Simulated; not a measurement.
# Tb, hcp: geometry optimisation

Computed with an electronic-structure code, DFT, LDA (PW92), plane waves (420 eV) with PAW, scalar-relativistic. (PAW data from PBE, frozen cores regenerated.)

k-point mesh 10×10×6, Fermi-Dirac smearing 0.05 eV, starting moments 6.00, -6.00 μB. Cell and atoms relax.

Starting structure:

```
Tb
1.0
     3.60100    0.00000    0.00000
    -1.80050    3.11856    0.00000
     0.00000    0.00000    5.69360
Tb
2
Direct
  0.33333 0.66667 0.25000
  0.66667 0.33333 0.75000
```

What cell does the relaxation end in?

P6_3/mmc (spin ignored) with a = 3.393 Å, c = 5.422 Å (c/a = 1.598); 27.03 Å³ per atom against 31.97 at the start (-15.4 %).

How much energy does the relaxation gain?

85.2 meV per atom.

Which magnetic state does it end in?

antiferromagnetic, largest moment 5.99 μB in the atomic sphere; moments 5.99, -5.99 μB.

Open f shells have many self-consistent states, so the state found may not be the lowest.

Time and hardware: the run behind this (2 atoms in its input) took 1.7 min of wall time on 4 threads (processor not recorded). The program was a development build.
